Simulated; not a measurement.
# CHMg (doublet): wave-function methods side by side at angle C1–Mg2–H3 = 108.9°, 6-31G

Aim: climb from Hartree-Fock through coupled cluster and multireference methods for CHMg (doublet) at one geometry and basis, and see what each rung misses.

Computed with an electronic-structure code, Gaussian basis. Level: 6-31G, core rule «outside noble gas», up to 6 orbitals frozen.

The runs, in order: UHF; CCSD(T) on ROHF; CCSD(T) on UHF; BCCD(T) on ROHF; CISD as a restricted active space (open shells left free, so some higher excitations enter); CCSDT(Q) on ROHF; CCSDT(Q) on UHF; CCSDTQ on ROHF; CCSDTQ on UHF; CASSCF and MRCISD+Q, 3 electrons in 3 orbitals; CASSCF and NEVPT2, 3 electrons in 3 orbitals; Full CI.

29 further runs of the same task are left out: 12 for a known fault of the program, 14 that didn't finish, 3 set aside as unsound or not needed. Runs told in other sessions of the task aren't counted.

## Step 1: The system

The geometry derives from a PBE0/def2-TZVP stationary point (not a proven minimum). One angle is set to the value named; bond lengths are kept.

3 atoms, charge 0, spin multiplicity 2.

Atoms are counted from 1 here; the program's logs count them from 0.

Bond lengths: C1–Mg2 2.097 Å, Mg2–H3 1.697 Å. Angles: C1–Mg2–H3 108.9°.

In the tables R marks a restricted open-shell determinant and U an unrestricted one; 'pair' is the active space of 3 electrons in 3 orbitals; energies count from the table's Hartree-Fock row.

## Step 2: UHF

in.yaml

```yaml
crystal:
  periodic: [false, false, false]
  atoms:
    - {symbol: C, position_ang: [0.800210, 0.000000, 1.194336]}
    - {symbol: Mg, position_ang: [-0.418967, 0.000000, -0.511736]}
    - {symbol: H, position_ang: [0.567409, 0.000000, -1.892035]}
basis:
  gaussian: {orbitals: 6-31G}
magnetization: {spin_polarized: true, initial_magnetization: 1}
hamiltonian: {xc: hf}
output: {orbitals: {seedname: orbitals}}
```

The run is started by

```bash
$ dft run in.yaml --threads 1 --pin off --events-out ev --progress --plain --max-ram 2393MiB
```

Standard output, cut to the lines that bear on the results:

```text
Functional definition: HF
  name "HF"
  cite "Fock, Z. Phys. 61, 126 (1930) doi:10.1007/BF01340294"
  parent pbe
[...]
291 factors; integrals over basis functions are off by at most 1.1e-4 eV
[...]
mean field -6471.26834505 eV, -237.8147252975 hartree, gradient 5.9e-6 eV, S^2 1.649726; 8 other end points of the search recorded, 0 dependent functions left out
reference -6471.26834505 eV, -237.8147252975 hartree; 10, 9 occupied and 14, 15 virtual orbitals, 291 factors
Total energy: -6471.26834505 eV, -237.8147252975 hartree
```

Run time: 0.61 s. Hardware: 1 thread of Arm Neoverse V2, shared host.

From the report: ⟨S²⟩ of the determinant 1.650 (pure doublet: 0.75). The determinant of HF (⟨S²⟩ 1.65) is far from a pure spin state, so its energy mixes those of several spin states; that is harmless only where they are near-degenerate.

## Step 3: CCSD(T) on ROHF

Edit in.yaml of step 2 so:

```diff
@@ -8,4 +8,3 @@
   gaussian: {orbitals: 6-31G}
-magnetization: {spin_polarized: true, initial_magnetization: 1}
-hamiltonian: {xc: hf}
-output: {orbitals: {seedname: orbitals}}
+magnetization: {spin_polarized: false, initial_magnetization: 1}
+correlation: {method: ccsd_t, electrons: outside_noble_gas}
```

Launched as before.

Standard output, cut to the lines that bear on the results:

```text
Functional definition: HF
  name "HF"
  cite "Fock, Z. Phys. 61, 126 (1930) doi:10.1007/BF01340294"
  parent pbe
[...]
291 factors; integrals over basis functions are off by at most 1.1e-4 eV
[...]
mean field -6470.52210962 eV, -237.7873016512 hartree, gradient 2.9e-6 eV, S^2 0.750000; 16 other end points of the search recorded, 0 dependent functions left out
[...]
6 core orbitals not correlated: weight in the atoms' cores, before any rotation towards them, 1.000 or more for the frozen orbitals, at most 0.000 for the correlated occupied ones
reference -6470.52210962 eV, -237.7873016512 hartree; 4, 3 occupied and 14, 15 virtual orbitals, 291 factors
second order -1.83266476 eV of doubles, -0.00942504 eV of singles
cycle   1  -2.68883083 eV  change   -7.0e-7 eV  update   5.6e-6
perturbative correction -0.10489827 eV, -0.0038549403 hartree
Total energy: -6473.31583872 eV, -237.8899693018 hartree
```

Run time: 2.2 s. Hardware: 1 thread of Arm Neoverse V2, shared host.

From the report: correlation -2.7937 eV; T1 0.073; largest double amplitude 0.12.

## Step 4: CCSD(T) on UHF

Edit in.yaml of step 3 so:

```diff
@@ -8,3 +8,3 @@
   gaussian: {orbitals: 6-31G}
-magnetization: {spin_polarized: false, initial_magnetization: 1}
+magnetization: {spin_polarized: true, initial_magnetization: 1}
 correlation: {method: ccsd_t, electrons: outside_noble_gas}
```

The command is unchanged.

Standard output, cut to the lines that bear on the results:

```text
Functional definition: HF
  name "HF"
  cite "Fock, Z. Phys. 61, 126 (1930) doi:10.1007/BF01340294"
  parent pbe
[...]
291 factors; integrals over basis functions are off by at most 1.1e-4 eV
[...]
mean field -6471.26834505 eV, -237.8147252975 hartree, gradient 2.9e-6 eV, S^2 1.649726; 24 other end points of the search recorded, 0 dependent functions left out
determinant -6471.26834505 eV, -237.8147252975 hartree, with singles and doubles -6473.53892473 eV, -237.8981675615 hartree
[...]
second order -1.45691368 eV of doubles, -0.00000000 eV of singles
cycle   1  -2.54351790 eV  change    2.0e-6 eV  update   6.1e-6
[...]
cycle  11  -2.54352471 eV  change   -1.1e-6 eV  update   5.2e-7
perturbative correction -0.36696262 eV, -0.0134856274 hartree
WARN: the results are in doubt because among natural orbitals full CI differs from the method by +0.880 eV
Total energy: -6474.17883238 eV, -237.9216837339 hartree
In doubt: among natural orbitals full CI differs from the method by +0.880 eV
```

Wall time 5.5 s (1 thread of Arm Neoverse V2, shared host).

From the report: ⟨S²⟩ of the determinant 1.650 (pure doublet: 0.75); correlation -2.9105 eV; T1 0.094; largest double amplitude 0.30. The determinant of CCSD(T) (⟨S²⟩ 1.65) is far from a pure spin state, so its energy mixes those of several spin states; high orders of coupled cluster remove much of that, low ones don't. Mind the lines of doubt at the end of the log.

## Step 5: BCCD(T) on ROHF

Edit in.yaml of step 4 so:

```diff
@@ -8,3 +8,3 @@
   gaussian: {orbitals: 6-31G}
-magnetization: {spin_polarized: true, initial_magnetization: 1}
-correlation: {method: ccsd_t, electrons: outside_noble_gas}
+magnetization: {spin_polarized: false, initial_magnetization: 1}
+correlation: {method: bccd_t, electrons: outside_noble_gas}
```

The command is unchanged.

Standard output, cut to the lines that bear on the results:

```text
Functional definition: HF
  name "HF"
  cite "Fock, Z. Phys. 61, 126 (1930) doi:10.1007/BF01340294"
  parent pbe
[...]
291 factors; integrals over basis functions are off by at most 1.1e-4 eV
[...]
mean field -6470.52210962 eV, -237.7873016512 hartree, gradient 2.9e-6 eV, S^2 0.750000; 16 other end points of the search recorded, 0 dependent functions left out
[...]
reference -6470.52210962 eV, -237.7873016512 hartree; 4, 3 occupied and 14, 15 virtual orbitals, 291 factors
second order -1.83266476 eV of doubles, -0.00942504 eV of singles
cycle   1  -2.68926309 eV  change   -4.3e-4 eV  update   3.6e-2
[...]
cycle  24  -2.67477270 eV  change   -5.0e-7 eV  update   7.8e-6
perturbative correction -0.10799509 eV, -0.0039687464 hartree
Total energy: -6473.30487741 eV, -237.8895664813 hartree
```

It took 2.4 s on 1 thread of Arm Neoverse V2, shared host.

From the report: correlation -2.7828 eV; largest double amplitude 0.11.

## Step 6: CISD as a restricted active space (open shells left free, so some higher excitations enter)

Edit in.yaml of step 5 so:

```diff
@@ -9,2 +9,2 @@
 magnetization: {spin_polarized: false, initial_magnetization: 1}
-correlation: {method: bccd_t, electrons: outside_noble_gas}
+correlation: {active_space: {ras: {orbitals: [3, 1, 14], electrons: 7, max_holes: 2, max_particles: 2}, fixed_orbitals: true}}
```

The command is unchanged.

Standard output, cut to the lines that bear on the results:

```text
Functional definition: HF
  name "HF"
  cite "Fock, Z. Phys. 61, 126 (1930) doi:10.1007/BF01340294"
  parent pbe
[...]
291 factors; integrals over basis functions are off by at most 1.1e-4 eV
[...]
mean field -6470.52210962 eV, -237.7873016512 hartree, gradient 2.9e-6 eV, S^2 0.750000; 13 other end points of the search recorded, 0 dependent functions left out
reference -6470.52210962 eV, -237.7873016512 hartree; 10, 9 occupied and 14, 15 virtual orbitals, 291 factors
state -6473.04466696 eV, -237.8800039234 hartree
Total energy: -6473.04466696 eV, -237.8800039234 hartree
```

It took 0.7 s on 1 thread of Arm Neoverse V2, shared host.

From the report: 2,866 determinants.

## Step 7: CCSDT(Q) on ROHF

Edit in.yaml of step 6 so:

```diff
@@ -9,2 +9,2 @@
 magnetization: {spin_polarized: false, initial_magnetization: 1}
-correlation: {active_space: {ras: {orbitals: [3, 1, 14], electrons: 7, max_holes: 2, max_particles: 2}, fixed_orbitals: true}}
+correlation: {method: ccsdt_q, electrons: outside_noble_gas}
```

Launched as before.

Standard output, cut to the lines that bear on the results:

```text
Functional definition: HF
  name "HF"
  cite "Fock, Z. Phys. 61, 126 (1930) doi:10.1007/BF01340294"
  parent pbe
[...]
516 factors; integrals over basis functions are off by at most 9.4e-8 eV
[...]
mean field -6470.52231206 eV, -237.7873090907 hartree, gradient 2.9e-6 eV, S^2 0.750000; 16 other end points of the search recorded, 0 dependent functions left out
[...]
reference -6470.52231206 eV, -237.7873090907 hartree; 4, 3 occupied and 14, 15 virtual orbitals, 516 factors
second order -1.83267783 eV of doubles, -0.00942486 eV of singles
cycle   1  -2.26317420 eV  change   -4.2e-1 eV  update   9.8e-2
[...]
cycle  67  -2.83342516 eV  change    5.2e-8 eV  update   3.1e-7
perturbative correction -0.01229037 eV, -0.0004516629 hartree
Total energy: -6473.36802759 eV, -237.8918872076 hartree
```

Run time: 5.5 s. Hardware: 1 thread of Arm Neoverse V2, shared host.

From the report: correlation -2.8457 eV; T1 0.083; largest double amplitude 0.14.

## Step 8: CCSDT(Q) on UHF

Edit in.yaml of step 7 so:

```diff
@@ -8,3 +8,3 @@
   gaussian: {orbitals: 6-31G}
-magnetization: {spin_polarized: false, initial_magnetization: 1}
+magnetization: {spin_polarized: true, initial_magnetization: 1}
 correlation: {method: ccsdt_q, electrons: outside_noble_gas}
```

Launched as before.

Standard output, cut to the lines that bear on the results:

```text
Functional definition: HF
  name "HF"
  cite "Fock, Z. Phys. 61, 126 (1930) doi:10.1007/BF01340294"
  parent pbe
[...]
516 factors; integrals over basis functions are off by at most 9.4e-8 eV
[...]
mean field -6471.26856139 eV, -237.8147332477 hartree, gradient 2.9e-6 eV, S^2 1.649729; 24 other end points of the search recorded, 0 dependent functions left out
determinant -6471.26856139 eV, -237.8147332477 hartree, with singles and doubles -6473.53914778 eV, -237.8981757586 hartree
[...]
second order -1.45692204 eV of doubles, -0.00000000 eV of singles
cycle   1  -1.83147788 eV  change   -3.7e-1 eV  update   7.5e-2
[...]
perturbative correction -0.02016452 eV, -0.0007410326 hartree
the amplitudes ended above the screening CCSD energy; trying again from the screening CCSD amplitudes
[...]
cycle   7  -3.05920253 eV  change    3.1e-8 eV  update   2.3e-8
WARN: the amplitudes ended 0.458 eV above the screening CCSD of this reference; a lower solution may exist
Total energy: -6473.37435738 eV, -237.8921198231 hartree
```

Run time: 15 s. Hardware: 1 thread of Arm Neoverse V2, shared host.

From the report: ⟨S²⟩ of the determinant 1.650 (pure doublet: 0.75); correlation -2.1058 eV; T1 0.223; largest double amplitude 0.14. The determinant of CCSDT(Q) (⟨S²⟩ 1.65) is far from a pure spin state, so its energy mixes those of several spin states; high orders of coupled cluster remove much of that, low ones don't. The report marks this result as in doubt.

## Step 9: CCSDTQ on ROHF

Edit in.yaml of step 8 so:

```diff
@@ -8,3 +8,3 @@
   gaussian: {orbitals: 6-31G}
-magnetization: {spin_polarized: true, initial_magnetization: 1}
-correlation: {method: ccsdt_q, electrons: outside_noble_gas}
+magnetization: {spin_polarized: false, initial_magnetization: 1}
+correlation: {method: ccsdtq, electrons: outside_noble_gas}
```

Launched as before.

Standard output, cut to the lines that bear on the results:

```text
Functional definition: HF
  name "HF"
  cite "Fock, Z. Phys. 61, 126 (1930) doi:10.1007/BF01340294"
  parent pbe
[...]
516 factors; integrals over basis functions are off by at most 9.4e-8 eV
[...]
mean field -6470.52231206 eV, -237.7873090907 hartree, gradient 2.9e-6 eV, S^2 0.750000; 16 other end points of the search recorded, 0 dependent functions left out
[...]
6 core orbitals not correlated: weight in the atoms' cores, before any rotation towards them, 1.000 or more for the frozen orbitals, at most 0.000 for the correlated occupied ones
reference -6470.52231206 eV, -237.7873090907 hartree; 4, 3 occupied and 14, 15 virtual orbitals, 516 factors
second order -1.83267783 eV of doubles, -0.00942486 eV of singles
cycle   1  -2.26317420 eV  change   -4.2e-1 eV  update   9.8e-2
[...]
cycle  14  -2.84775852 eV  change   -9.1e-9 eV  update   6.5e-7
Total energy: -6473.37007058 eV, -237.8919622862 hartree
```

Wall time 48 s (1 thread of Arm Neoverse V2, shared host).

From the report: correlation -2.8478 eV; T1 0.085; largest double amplitude 0.15.

(Part 1 of 3 ends here.)
